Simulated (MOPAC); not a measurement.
Input for MOPAC: PM3 on CH3F (SMILES CF).

```
PM3 1SCF PRECISE CHARGE=0 THREADS=1
CH3F

C      0.08672985 1    -0.71236164 1    -0.22889416 1
F      0.32033012 1     0.51066980 1     0.40338687 1
H     -0.02825051 1    -1.47859878 1     0.53634464 1
H     -0.82289845 1    -0.62502595 1    -0.82320302 1
H      0.93838050 1    -0.93642624 1    -0.87133675 1
```

It printed:

```
*******************************************************************************
 **                                                                           **
 **                              MOPAC v23.2.5                                **
 **                                                                           **
 *******************************************************************************
 ** MOPAC's Digital Object Identifier: https://doi.org/10.5281/zenodo.6511958 **
 **                                                                           **
 ** Please cite the open-source release paper for use of this MOPAC version:  **
 ** J. E. Moussa and J. J. P. Stewart (2026)                                  **
 ** MOPAC: An open-source semiempirical molecular orbital program             **
 ** J. Open Source Softw., 11(119), 8025, https://doi.org/10.21105/joss.08025 **
 *******************************************************************************

                              PM3 CALCULATION RESULTS

 *******************************************************************************
 *  PM3        - The PM3 Hamiltonian to be used
 *
 *
 *
 *                 CHARGE ON SYSTEM = 0
 *
 *
 *
 *  PRECISE    - TIGHTER CRITERIA TO BE USED
 *  1SCF       - DO 1 SCF AND THEN STOP
 *  THREADS=1  - MULTI-THREADING NOT USED
 *  T=         - A TIME OF 172800.0 SECONDS REQUESTED
 *  DUMP=N     - RESTART FILE WRITTEN EVERY 7200.0 SECONDS REQUESTED
 *******************************************************************************
PM3 1SCF PRECISE CHARGE=0 THREADS=1
 CH3F

   ATOM   CHEMICAL          X               Y               Z
  NUMBER   SYMBOL      (ANGSTROMS)     (ANGSTROMS)     (ANGSTROMS)

     1       C          0.08672985  *  -0.71236164  *  -0.22889416  *
     2       F          0.32033012  *   0.51066980  *   0.40338687  *
     3       H         -0.02825051  *  -1.47859878  *   0.53634464  *
     4       H         -0.82289845  *  -0.62502595  *  -0.82320302  *
     5       H          0.93838050  *  -0.93642624  *  -0.87133675  *



          CARTESIAN COORDINATES

    NO.       ATOM           X           Y           Z

     1         C          0.0867     -0.7124     -0.2289
     2         F          0.3203      0.5107      0.4034
     3         H         -0.0283     -1.4786      0.5363
     4         H         -0.8229     -0.6250     -0.8232
     5         H          0.9384     -0.9364     -0.8713

  H: (PM3): J. J. P. STEWART, J. COMP. CHEM. 10, 209 (1989).
  C: (PM3): J. J. P. STEWART, J. COMP. CHEM. 10, 209 (1989).
  F: (PM3): J. J. P. STEWART, J. COMP. CHEM. 10, 209 (1989).

           Empirical Formula: C H3 F  =     5 atoms



      MOLECULAR POINT GROUP   :   C3v


      RHF CALCULATION, NO. OF DOUBLY OCCUPIED LEVELS = 7


 -------------------------------------------------------------------------------
 PM3 1SCF PRECISE CHARGE=0 THREADS=1
 CH3F



     1SCF WAS SPECIFIED, SO BFGS WAS NOT USED
     SCF FIELD WAS ACHIEVED


                              PM3 CALCULATION
                                                       MOPAC v23.2.5 Linux




          FINAL HEAT OF FORMATION =        -52.51494 KCAL/MOL =    -219.72251 KJ/MOL


          COSMO AREA              =         64.29 SQUARE ANGSTROMS
          COSMO VOLUME            =         45.51 CUBIC ANGSTROMS

          IONIZATION POTENTIAL    =         13.069748 EV
          HOMO LUMO ENERGIES (EV) =        -13.070  2.759
          NO. OF FILLED LEVELS    =          7
          MOLECULAR WEIGHT        =         34.0331         POINT GROUP:  C3v

          MOLECULAR DIMENSIONS (Angstroms)

            Atom       Atom       Distance
            H     4    F     2     2.02517
            H     3    H     5     1.79162
            H     3    F     2     1.33240


          SCF CALCULATIONS        =          1





   ATOM   CHEMICAL          X               Y               Z
  NUMBER   SYMBOL      (ANGSTROMS)     (ANGSTROMS)     (ANGSTROMS)

     1       C          0.08672985  *  -0.71236164  *  -0.22889416  *
     2       F          0.32033012  *   0.51066980  *   0.40338687  *
     3       H         -0.02825051  *  -1.47859878  *   0.53634464  *
     4       H         -0.82289845  *  -0.62502595  *  -0.82320302  *
     5       H          0.93838050  *  -0.93642624  *  -0.87133675  *

                             CARTESIAN COORDINATES

   1    C        0.086729850    -0.712361640    -0.228894160
   2    F        0.320330120     0.510669800     0.403386870
   3    H       -0.028250510    -1.478598780     0.536344640
   4    H       -0.822898450    -0.625025950    -0.823203020
   5    H        0.938380500    -0.936426240    -0.871336750


           Empirical Formula: C H3 F  =     5 atoms



      MOLECULAR POINT GROUP   :   C3v


                  EIGENVALUES
 -31.26906 -20.02975 -17.52994 -17.52245 -17.03771 -13.08043 -13.06975   2.75875
   3.80463   3.81538   3.87647


              NET ATOMIC CHARGES AND DIPOLE CONTRIBUTIONS

  ATOM NO.   TYPE          CHARGE      No. of ELECS.   s-Pop       p-Pop
    1          C           0.057860        3.9421     1.12850     2.81364
    2          F          -0.166564        7.1666     1.80352     5.36304
    3          H           0.036452        0.9635     0.96355
    4          H           0.036099        0.9639     0.96390
    5          H           0.036153        0.9638     0.96385
 DIPOLE           X         Y         Z       TOTAL
 POINT-CHG.    -0.217    -1.136    -0.586     1.297
 HYBRID        -0.046    -0.237    -0.124     0.272
 SUM           -0.262    -1.374    -0.710     1.569


          ATOMIC ORBITAL ELECTRON POPULATIONS

     Atom    s        px        py        pz
    1  C   1.12850   0.99529   0.85673   0.96162
    2  F   1.80352   1.97339   1.52393   1.86573
    3  H   0.96355
    4  H   0.96390
    5  H   0.96385

 **********************
 *                    *
 * JOB ENDED NORMALLY *
 *                    *
 **********************




 == MOPAC DONE ==
```

The run finished.

Cost: roughly 0.03 core-seconds.
